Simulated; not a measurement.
A run. Input:

Input:
```yaml
crystal:
  lattice:
    - [2.0517949227, 1.1846043509, 9.3124322185]
    - [-2.0517949227, 1.1846043509, 9.3124322185]
    - [0.0, -2.3692087019, 9.3124322185]
  atoms:
    - { symbol: Bi, position: [0.4012612253, 0.4012612253, 0.4012612253] }
    - { symbol: Bi, position: [0.5987387747, 0.5987387747, 0.5987387747] }
    - { symbol: Se, position: [0.0, 0.0, 0.0] }
    - { symbol: Se, position: [0.209429789, 0.209429789, 0.209429789] }
    - { symbol: Se, position: [0.790570211, 0.790570211, 0.790570211] }
kpoints:
  mp_grid: { grid: [12, 12, 12] }
  band_path:
    path:
      - [[0.0, 0.0, 0.0], [0.5, 0.5, 0.5], [0.8225456264, 0.1774543736, 0.5]]  # Γ-T-H_2
      - [[0.5, -0.1774543736, 0.1774543736], [0.5, 0.0, 0.0], [0.0, 0.0, 0.0], [0.3387271868, -0.3387271868, 0.0]]  # H_0-L-Γ-S_0
      - [[0.6612728132, 0.0, 0.3387271868], [0.5, 0.0, 0.5], [0.0, 0.0, 0.0]]  # S_2-F-Γ
    npoints: 16
basis: { xc_grid: 2 }
hamiltonian:
  xc: lda
  pseudopotentials: { kind: paw }
scf:
  n_extra_bands: 10
  convergence: { dr2_threshold: 0.0000000001 }
  occupations: { method: gaussian, width: 0.05 }
checkpoint: { write: metal.run }
output:
  forces: true
  stress: true
  eigenvalues: true
  cutoff_correction: 700 eV
  dos:
    e_range: [-15.0, 12.0]
    de: 0.05
    nscf_kmesh: { grid: [18, 18, 18] }
    projected: { site_lists: { cell: [Bi, Se] } }
```

Output (shortened):

```
basis.fft_grid_basis auto: the FFT boxes are laid along the combinations [[1, 0, -1], [0, 1, -1], [0, 0, 1]] of the cell's own vectors, 4.104, 4.104 and 9.609 …
Pseudopotential: Bi, paw, valence charge 15
Pseudopotential: Se, paw, valence charge 16
Functional definition: SPW92
Crystal: 5 atoms, lattice volume = 135.807 Å³
Basis set: ecut = 420 eV, 2623 PW (Γ), FFT grids on a1−a3, a2−a3, a3, exchange–correlation on 60×60×144 points (8 copies of the dense FFT grid, shifted against one another)
Bands: 49, of which v1, the nominal top of the filled ones, is band 39 counted from 1 (38 counted from 0)
Symmetry: 12 space group operations
Space group: R-3m (ITA 166), of the structure as read, at distance tolerance 5.1e-5 Å
k-points: 189 of 1728
SCF iter   1: F=—  HF=-40323.334207 eV  |F-HF|=—  |Δ(HF+E_count)|=         —  Δρ=4.39e-3  dr2=3.15e-2  ethr=1.77e-3  ⟨swp⟩=8.0  Hψ=39464  notcnv=0  defer=156
preconditioner: auto → Resta (q_TF=auto, 2.487 Å⁻¹)
SCF iter   2: F=—  HF=-40323.327626 eV  |F-HF|=—  |Δ(HF+E_count)|=   6.58e-3  Δρ=2.51e-3  dr2=7.18e-3  ethr=4.04e-5  ⟨swp⟩=2.0  Hψ=11767  notcnv=0  defer=473
preconditioner: auto → Kerker (q_TF=auto, 2.487 Å⁻¹)
SCF iter   3: F=—  HF=-40323.326615 eV  |F-HF|=—  |Δ(HF+E_count)|=   1.01e-3  Δρ=1.30e-3  dr2=1.98e-3  ethr=9.21e-6  ⟨swp⟩=1.0  Hψ=8750  notcnv=0  defer=473
SCF iter   4: F=—  HF=-40323.326240 eV  |F-HF|=—  |Δ(HF+E_count)|=   3.75e-4  Δρ=2.14e-4  dr2=4.38e-4  ethr=2.54e-6  ⟨swp⟩=2.0  Hψ=16110  notcnv=0  defer=473
SCF iter   5: F=—  HF=-40323.326169 eV  |F-HF|=—  |Δ(HF+E_count)|=   7.04e-5  Δρ=1.07e-4  dr2=6.90e-5  ethr=5.61e-7  ⟨swp⟩=2.0  Hψ=10885  notcnv=0  defer=473
SCF iter   6: F=—  HF=-40323.326145 eV  |F-HF|=—  |Δ(HF+E_count)|=   2.40e-5  Δρ=4.61e-5  dr2=1.18e-5  ethr=8.85e-8  ⟨swp⟩=2.1  Hψ=14225  notcnv=0  defer=473
SCF iter   7: F=—  HF=-40323.326137 eV  |F-HF|=—  |Δ(HF+E_count)|=   8.05e-6  Δρ=1.46e-5  dr2=1.01e-6  ethr=1.52e-8  ⟨swp⟩=2.0  Hψ=10143  notcnv=0  defer=473
SCF iter   8: F=—  HF=-40323.326142 eV  |F-HF|=—  |Δ(HF+E_count)|=   4.44e-6  Δρ=6.43e-6  dr2=9.41e-8  ethr=1.30e-9  ⟨swp⟩=2.0  Hψ=16122  notcnv=0  defer=473
SCF iter  11: F=-40323.326142 eV  HF=-40323.326142 eV  |F-HF|=2.91e-11  |Δ(HF+E_count)|=  1.24e-10  Δρ=1.93e-7  dr2=7.79e-11  ethr=1.00e-12  ⟨swp⟩=9.5  Hψ=47831  notcnv=0
SCF 1 converged in 11 iterations: F = -40323.326142 eV  dr2 = 7.79e-11
NSCF: frozen V_eff on 115 k-points
NSCF: frozen V_eff on 580 k-points
SCF converged after 11 iterations
Free energy (F): -40323.326142 eV
Harris-Foulkes:  -40323.326142 eV  (|F-HF|=2.91e-11)
Internal energy: -40323.326112 eV  (E = F + TS)
E sigma→0 (E₀):  -40323.326127 eV
Entropy (-TS):   -0.000030 eV (-0.006 meV/atom)
Estimated correction to a cutoff of 700 eV: -0.006085 eV
Fermi energy:    9.535977 eV
--- Per-component energies (eV) ---
  E_band       = -1320.194032
  E_kinetic    = 963.009845
  E_local      = -10133.067809  (includes V_loc(G=0)·N_el)
  E_nonlocal   = -636.087735
  E_hartree    = 4505.435691
  E_xc         = -614.422972
  E_vxc        = -587.828567  (∫ρ·V_xc dr)
  E_paw        = -26185.501954  (= ΣΔE_a)
  E_vpaw       = 62.911656  (= ΣTr[D̂ρ^β])
  E_aug_tail   = -0.002847  (compensation charges beyond the density's cutoff)
  E_ewald      = -8229.330649
  E_core_change = 6.642317  (= ΣΔE_core)
  E_smearing   = -0.000030  (= −TS)
  E_closure    =  0.000000  (closes the sum)
  Σ components = -40323.326142   (vs F -40323.326142, Δ=0.00e0)
  [band-id]    e_kinetic+e_local+e_nonlocal+2·e_hartree+e_vxc+e_vpaw+e_augmentation_tail = -1320.194073   (vs E_band -1320.194032, Δ=-4.12e-5)
--- Forces (eV/Å), atoms counted from 1 ---
  atom   1  Bi     0.00000000     0.00000000     0.00019935
  atom   2  Bi     0.00000000     0.00000000    -0.00019935
  atom   3  Se     0.00000000     0.00000000     0.00000000
  atom   4  Se     0.00000000     0.00000000     0.00043833
  atom   5  Se     0.00000000     0.00000000    -0.00043833
  max |Σ_I F_I| component: 0.0 eV/Å
--- Stress (GPa, compression-positive) ---
        0.001465       0.000000       0.000000
        0.000000       0.001465       0.000000
        0.000000       0.000000      -0.001766
  P = ⅓ Tr σ = 0.0004 GPa (0.004 kbar)
--- Band table (eV; the first three rows and the last of 189) ---
  k-point 0: bands = ["-38.1984", "-38.1984", "-38.1969", "-38.1969", "-38.1951", "-38.1951", "-38.1950", "-38.1950", "-38.1946", "-38.1942", "-38.0962", "-38.0892", "-38.0892", "-38.0609", "-38.0609", "-13.5662", "-13.5662", "-13.5634", "-13.5634", …
  k-point 1: bands = ["-38.1984", "-38.1984", "-38.1969", "-38.1969", "-38.1952", "-38.1951", "-38.1950", "-38.1950", "-38.1946", "-38.1942", "-38.0962", "-38.0892", "-38.0892", "-38.0609", "-38.0608", "-13.5675", "-13.5645", "-13.5644", "-13.5617", …
  k-point 2: bands = ["-38.1984", "-38.1983", "-38.1970", "-38.1969", "-38.1952", "-38.1952", "-38.1949", "-38.1949", "-38.1946", "-38.1942", "-38.0962", "-38.0892", "-38.0892", "-38.0609", "-38.0608", "-13.5715", "-13.5678", "-13.5600", "-13.5574", …
  k-point 188: bands = ["-38.1984", "-38.1984", "-38.1969", "-38.1969", "-38.1951", "-38.1951", "-38.1950", "-38.1950", "-38.1946", "-38.1942", "-38.0962", "-38.0892", "-38.0892", "-38.0609", "-38.0609", "-13.5662", "-13.5662", "-13.5634", "-13.5634", …
```

Cost: about 5 core-minutes (a rough figure) on shared cores.

The cell was relaxed with LDA under the symmetry of its start. A crystal of weakly bound layers computed without a dispersion correction: the cell and the soft elastic constants depend strongly on that. The measured gap is 0.30 eV (temperature not stated; as given in Sudong Park, Byungki Ryu, Journal of the Korean Physical Society (2016), arXiv:1610.06451), which this level misses. Spin–orbit coupling is left out wherever it is not named.

Potentials: the later of the program's two PAW sets.

The program is a plane-wave DFT code.
